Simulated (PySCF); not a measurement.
**CH2N2 (cyanamide): PBE/def2-TZVP**

What is the energy change on altering one bond length of CH2N2 (cyanamide) at PBE/def2-TZVP? Input form: a Python script.

Program for the calculation: PySCF 2.14.0.

1 further run of the same task is left out (set aside as unsound or not needed).

**What was measured.**

From NIST CCCBDB, for the gas: dipole moment 4.32 D.

The runs below are set against these values where they give the same quantity.

## 1. Starting point

The species is CH2N2 (5 atoms), meant as a singlet with charge 0. SMILES: `N#CN`. The coordinates come from a PBE0-D4/def2-TZVP relaxation.

Bond lengths: N1–C2 1.154 Å, C2–N3 1.335 Å, N3–H4 1.009 Å, N3–H5 1.009 Å. Angles: N1–C2–N3 177.4°, C2–N3–H4 115.2°, C2–N3–H5 115.2°, H4–N3–H5 113.6°.

## 2. A single-point energy at PBE/def2-TZVP

job.py

```python
from pyscf import gto, dft

mol = gto.Mole()
mol.atom = '''
N      0.447810    -1.270520     1.345510
C      0.216740    -0.523780     0.496350
N     -0.007960     0.313840    -0.518670
H     -0.900000     0.205110    -0.976640
H      0.243420     1.275350    -0.346570
'''
mol.basis = 'def2-tzvp'
mol.max_memory = 1860
mol.verbose = 3
mol.spin = 0
mol.charge = 0
mol.build()

mf = dft.RKS(mol)
mf.xc = 'pbe'
mf.grids.level = 5
mf.conv_tol = 1e-10
mf.kernel()
if not mf.converged:
    mf = mf.newton().run(mf.mo_coeff, mf.mo_occ)

e_tot = mf.e_tot
print(f'total energy: {e_tot:.8f} hartree')
```

Run with:

```sh
$ OMP_NUM_THREADS=1 python job.py
```

Standard output:

```text
converged SCF energy = -148.67215704797
total energy: -148.67215705 hartree
```

Run time: 19 s. Hardware: 1 thread of Arm Neoverse N1, shared host; peak memory 0.52 GiB.

## 3. The distorted shape at the same level

input.xyz

```xyz
5

N      0.515226    -1.521827     1.650041
C      0.284156    -0.775087     0.800881
N     -0.007960     0.313840    -0.518670
H     -0.900000     0.205110    -0.976640
H      0.243420     1.275350    -0.346570
```

calc.py

```python
from pyscf import gto, dft

molecule = gto.M(
    atom='input.xyz',
    spin=0,
    verbose=4,
    charge=0,
    max_memory=1860,
    basis='def2-tzvp',
)

mf = dft.RKS(molecule)
mf.xc = 'pbe'
mf.conv_tol = 1e-10
mf.grids.level = 5
mf.kernel()
if not mf.converged:
    mf = mf.newton().run(mf.mo_coeff, mf.mo_occ)

energy = mf.e_tot
print('E(%s) = %.9f' % ('PBE', energy))
```

Run with:

```sh
$ OMP_NUM_THREADS=1 python calc.py
```

Standard output:

```text
PySCF version 2.14.0

[... 78 lines left out ...]
converged SCF energy = -148.605844651887
E(PBE) = -148.605844652
```

It took 20 s on 1 thread of Arm Neoverse N1, shared host; peak memory 0.52 GiB.

## 4. Outcome

Level: PBE/def2-TZVP.

```
                                                         quantity          value
                                        first shape: total energy  -148.67216 Eh
                                       first shape: dipole moment         4.62 D
                                         first shape: HOMO energy       -6.62 eV
                                         first shape: LUMO energy       -0.67 eV
                                       first shape: HOMO–LUMO gap        5.95 eV
                                    distorted shape: total energy  -148.60584 Eh
                                   distorted shape: dipole moment         3.95 D
                                     distorted shape: HOMO energy       -6.99 eV
                                     distorted shape: LUMO energy       -2.71 eV
                                   distorted shape: HOMO–LUMO gap        4.28 eV
energy change with the C2–N3 bond stretched from 1.335 to 1.736 Å       1.804 eV
```

With the C2–N3 bond stretched from 1.335 to 1.736 Å the energy rises by 1.80 eV (42 kcal/mol). The first shape isn't relaxed at this level, so the change isn't measured from a minimum. Mulliken charges (first shape) run from -0.39 on N3 to +0.26 on H4; they depend strongly on the basis. Experiment gives 4.32 D for the dipole moment (NIST CCCBDB), so the computed value is 0.30 D (7 %) too high.
